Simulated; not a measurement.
# H2 (singlet): one geometry, many settings

What do other methods and options give for H2 (singlet) at this geometry, and how long do they take?

The runs use an electronic-structure code, Gaussian basis; the settings change from run to run.

12 further runs of the same task are left out: 3 that didn't finish, 9 set aside as unsound or not needed.

**1. The system**

The geometry is an MP2(full)/6-31G* stationary point (not a proven minimum).

2 atoms, charge 0, spin multiplicity 1.

Atoms are counted from 1 here; the program's logs count them from 0.

Bond lengths: H1–H2 0.737 Å.

**2. CASCI(2,2)/6-31G**

Contents of in.yaml:

```yaml
crystal:
  periodic: [false, false, false]
  atoms:
    - {symbol: H, position_ang: [0.000000, 0.000000, 0.000000]}
    - {symbol: H, position_ang: [0.000000, 0.000000, 0.737166]}
basis:
  gaussian: {orbitals: 6-31G}
correlation: {active_space: {window: {electrons: 2, orbitals: 2}, fixed_orbitals: true}}
accuracy: high
output: {forces: true}
```

On the command line:

```
dft run in.yaml --threads 1 --pin off --events-out ev --progress --plain --max-ram 2393MiB
```

Standard output:

```text
Functional definition: HF
  name "HF"
  cite "Fock, Z. Phys. 61, 126 (1930) doi:10.1007/BF01340294"
  parent pbe
  exchange = exact_x
  correlation = 0
74 factors; integrals over basis functions are off by at most 6.0e-9 eV
mean field evaluation 1: about -30.6140 eV, gradient 3.6e0 eV
mean field evaluation 2: about -30.6118 eV, gradient 3.6e0 eV
mean field evaluation 4: about -30.6616 eV, gradient 7.4e-4 eV
mean field evaluation 8: about -30.6615 eV, gradient 3.8e-9 eV
mean field -30.66152453 eV, -1.1267902434 hartree, gradient 2.2e-9 eV, S^2 0.000000; 0 other end points of the search recorded, 0 dependent functions left out
reference -30.66152453 eV, -1.1267902434 hartree; 1, 1 occupied and 3, 3 virtual orbitals, 74 factors
state -30.81319078 eV, -1.1323638752 hartree
the calculation of the forces begins
Total energy: -30.81319078 eV, -1.1323638752 hartree
Atom 0 at     0.000000     0.000000     0.000000 Å, force    -0.000000    -0.000000    -0.315998 eV/Å
Atom 1 at     0.000000     0.000000     0.737166 Å, force    -0.000000    -0.000000     0.315998 eV/Å
Dipole moment:     0.000000     0.000000    -0.000000 e Å
```

It took 0.03 s on 1 thread of Intel Xeon 6975P-C, shared host.

From the report: 2 determinants; active occupations 1.99, 0.01.

**3. CASCI(2,6)/cc-pVTZ**

Contents of in.yaml:

```yaml
crystal:
  periodic: [false, false, false]
  atoms:
    - {symbol: H, position_ang: [0.000000, 0.000000, 0.000000]}
    - {symbol: H, position_ang: [0.000000, 0.000000, 0.737166]}
basis:
  gaussian: {orbitals: cc-pVTZ}
correlation: {active_space: {window: {electrons: 2, orbitals: 6}, fixed_orbitals: true, states: [{multiplicity: 1, weights: [0.5, 0.5, 0.5]}]}}
```

The command is unchanged.

Standard output:

```text
Functional definition: HF
  name "HF"
  cite "Fock, Z. Phys. 61, 126 (1930) doi:10.1007/BF01340294"
  parent pbe
  exchange = exact_x
  correlation = 0
270 factors; integrals over basis functions are off by at most 1.8e-7 eV
mean field evaluation 1: about -30.7514 eV, gradient 3.7e0 eV
mean field evaluation 2: about -30.7499 eV, gradient 3.7e0 eV
mean field evaluation 4: about -30.8302 eV, gradient 6.0e-2 eV
mean field evaluation 8: about -30.8301 eV, gradient 2.8e-7 eV
mean field -30.83007479 eV, -1.1329843512 hartree, gradient 4.6e-7 eV, S^2 0.000000; 0 other end points of the search recorded, 0 dependent functions left out
reference -30.83007479 eV, -1.1329843512 hartree; 1, 1 occupied and 27, 27 virtual orbitals, 270 factors
state -31.42564639 eV, -1.1548712038 hartree
state -17.70696234 eV, -0.6507188638 hartree
state -14.06156029 eV, -0.5167528094 hartree
Total energy: -21.06472301 eV, -0.7741142923 hartree
```

It took 0.06 s on 1 thread of Intel Xeon 6975P-C, shared host.

From the report: 10 determinants; active occupations (of the averaged states) 1.32, 0.34, 0.33, 0.01, 0.00, 0.00.

**4. CASSCF(2,6)/def2-SVP**

Contents of in.yaml:

```yaml
crystal:
  periodic: [false, false, false]
  atoms:
    - {symbol: H, position_ang: [0.000000, 0.000000, 0.000000]}
    - {symbol: H, position_ang: [0.000000, 0.000000, 0.737166]}
basis:
  gaussian: {orbitals: def2-SVP}
correlation: {active_space: {window: {electrons: 2, orbitals: 6}}}
```

Launched as before.

Standard output:

```text
Functional definition: HF
  name "HF"
  cite "Fock, Z. Phys. 61, 126 (1930) doi:10.1007/BF01340294"
  parent pbe
  exchange = exact_x
  correlation = 0
104 factors; integrals over basis functions are off by at most 2.4e-4 eV
mean field evaluation 1: about -30.6457 eV, gradient 3.7e0 eV
mean field evaluation 2: about -30.6451 eV, gradient 3.7e0 eV
mean field evaluation 4: about -30.7178 eV, gradient 2.9e-2 eV
mean field evaluation 8: about -30.7178 eV, gradient 4.2e-7 eV
mean field -30.71781376 eV, -1.1288588345 hartree, gradient 4.2e-7 eV, S^2 0.000000; 0 other end points of the search recorded, 0 dependent functions left out
reference -30.71781376 eV, -1.1288588345 hartree; 1, 1 occupied and 9, 9 virtual orbitals, 104 factors
state -31.62549587 eV, -1.1622155366 hartree
Total energy: -31.62549587 eV, -1.1622155366 hartree
```

Run time: 0.18 s. Hardware: 1 thread of Intel Xeon 6975P-C, shared host.

From the report: 36 determinants; active occupations 1.97, 0.02, 0.01, 0.00, 0.00, 0.00.

**5. BCCD/6-31G**

Contents of in.yaml:

```yaml
crystal:
  periodic: [false, false, false]
  atoms:
    - {symbol: H, position_ang: [0.000000, 0.000000, 0.000000]}
    - {symbol: H, position_ang: [0.000000, 0.000000, 0.737166]}
basis:
  gaussian: {orbitals: 6-31G}
magnetization: {spin_polarized: true, initial_magnetization: 0}
hamiltonian: {xc: {name: PBE0}}
correlation: {method: bccd, electrons: outside_noble_gas}
output: {forces: true}
```

Launched as before.

Standard output:

```text
Functional definition: PBE0
  name "PBE0"
  cite "Adamo & Barone, J. Chem. Phys. 110, 6158 (1999) doi:10.1063/1.478522"
  cite "Perdew, Burke & Ernzerhof, Phys. Rev. Lett. 77, 3865 (1996) doi:10.1103/PhysRevLett.77.3865"
  parent pbe
  parameter a = 0.25
  parameter kappa = 0.804
  parameter beta = 0.06672455060314922
  exchange = (1 - a)*pbe_x(kappa = kappa, mu = beta*pi^2/3) + a*exact_x
  correlation = pbe_c(beta = beta)
64 factors; integrals over basis functions are off by at most 1.7e-3 eV
mean field evaluation 1: about -31.6453 eV, gradient 1.9e0 eV
mean field evaluation 2: about -31.6399 eV, gradient 2.0e0 eV
mean field evaluation 4: about -31.6704 eV, gradient 2.0e-4 eV
mean field evaluation 8: about -31.6704 eV, gradient 1.9e-7 eV
mean field -31.67035069 eV, -1.1638639210 hartree, gradient 1.6e-6 eV, S^2 0.000000; 0 other end points of the search recorded, 0 dependent functions left out
reference -30.65911441 eV, -1.1267016731 hartree; 1, 1 occupied and 3, 3 virtual orbitals, 64 factors
second order -0.47471443 eV of doubles, -0.00210678 eV of singles
cycle   1  -0.61334448 eV  change   -1.4e-1 eV  update   2.6e-2
cycle   2  -0.67859299 eV  change   -6.5e-2 eV  update   9.4e-3
cycle   3  -0.67867562 eV  change   -8.3e-5 eV  update   8.3e-4
cycle   4  -0.67879889 eV  change   -1.2e-4 eV  update   6.5e-5
cycle   5  -0.67876244 eV  change    3.6e-5 eV  update   5.3e-6
cycle   6  -0.67876944 eV  change   -7.0e-6 eV  update   8.7e-7
cycle   7  -0.67876858 eV  change    8.6e-7 eV  update   2.1e-7
the calculation of the forces begins
Total energy: -31.33788299 eV, -1.1516459583 hartree
Atom 0 at     0.000000     0.000000     0.000000 Å, force    -0.000000     0.000000    -0.328889 eV/Å
Atom 1 at     0.000000     0.000000     0.737166 Å, force    -0.000000     0.000000     0.328889 eV/Å
Dipole moment:     0.000000     0.000000     0.000000 e Å
```

Run time: 0.15 s. Hardware: 1 thread of Intel Xeon 6975P-C, shared host.

From the report: ⟨S²⟩ of the determinant 0.000 (pure singlet: 0.00); correlation -0.6788 eV; largest double amplitude 0.08.

**6. The runs in one table**

Where basis and cores are those of an earlier FCI/6-31G run (-31.3378 eV), and the state is the same kind, the miss against it is given.

```
                                      level         correlated  functions  energy (eV)  from FCI (meV)    time
                           CASCI(2,2)/6-31G                             4     -30.8132           524.6  0.03 s
CASCI(2,6)/cc-pVTZ (mean of several states)                            28     -21.0647                  0.06 s
                       CASSCF(2,6)/def2-SVP                            10     -31.6255                  0.18 s
              BCCD/6-31G (on PBE0 orbitals)  outside noble gas          4     -31.3379            -0.1  0.15 s
```

**7. What came out**

| quantity | value |
| --- | --- |
| runs | 4 |
| quickest | CASCI(2,2)/6-31G, 0.03 s |
| slowest | CASSCF(2,6)/def2-SVP, 0.18 s |

**Reading.** Total energies in different bases, with other cores or another treatment of relativity can't be set against each other. CASSCF(2,6)/def2-SVP took 6 times as long as CASCI(2,2)/6-31G; the jobs differ in more than the method. 
